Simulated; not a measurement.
# Data sheet: CuCl₂ (DFT)

CuCl₂:
```yaml
crystal:
  lattice:
    - [3.89486, 1.66196, 0.00000]
    - [-3.89486, 1.66196, 0.00000]
    - [-3.77173, 0.00000, 6.53423]
  atoms:
    - { symbol: Cu, position: [0.00000, 0.00000, 0.00000] }
    - { symbol: Cl, position: [0.50302, 0.49698, 0.20844] }
    - { symbol: Cl, position: [0.49698, 0.50302, 0.79156] }
```
The run is spin-polarised; directions of the spins, atom by atom: ↑ 0 0.

Space group C2/m (No. 12); conventional cell a = 7.790 Å, b = 3.324 Å, c = 7.545 Å, α = γ = 90.00°, β = 119.99°.

Method: PBE (plane waves, PAW). The cell and atoms are relaxed at this level. Other levels are named where they apply.

Cell and energy:

```
Item                                                          Result
-----------------------------------------------------  -------------
Volume per atom                                             28.20 Å³
Density                                                   2.64 g/cm³
Formation energy from the elements (no fitted shifts)  -0.52 eV/atom
```

Electronic structure:

```
Property                                                                                                                                                               Value
----------------------------------------  ----------------------------------------------------------------------------------------------------------------------------------
Band gap                                                                                                                                                  0.17 eV (indirect)
Valence-band maximum                                                             off the standard path, at k = (0.240, -0.240, 0.177) in fractions of the reciprocal vectors
Conduction-band minimum                   on the D2–A line, 56 % of the way from D2 (k = 0.120, 0.125, -0.500 in fractions of the reciprocal vectors) (2 equivalent valleys)
Smallest direct gap on the standard path                                                                                                                             0.84 eV
```

Magnetism:

```
Quantity                  Result
--------------  ----------------
Magnetic order     ferromagnetic
Net moment      0.33 μB per atom
```

Measured values beside these (the calculation is for a static lattice, so differences also hold thermal and zero-point effects unless the basis says static lattice):

```tsv
quantity	measured	PBE	basis and source
ΔH_f (eV/atom)	-0.71	-0.52	room temperature; 298 K; as given in Amanda Wang, Ryan Kingsbury, Matthew McDermott et al., Scientific Reports (2021), doi:10.1038/s41598-021-94550-5
```

The first step of the workflow began from a Materials Project structure, measured or hypothetical; the Crystallography Open Database files this formula in space group No. 12, but the cells were not matched. Its standing as an ambient phase is unchecked. The PBE relaxation kept the symmetry of its start; its stability against distortions is not shown here. Spin order of the final state: ferromagnetic, the only order run, not a proven ground state. The cell computed holds one magnetic atom, so no antiferromagnetic order was within reach. The volume lies over 15 % above that of the usual cell of this phase: another minimum, or an error of the functional. No Hubbard U is applied. A crystal of weakly bound chains computed without a dispersion correction: the cell and the soft elastic constants depend strongly on that. The references are the lowest solids computed at this level, not always the standard phases (solids in place of the gases).

Potentials: the later of the program's two PAW sets.
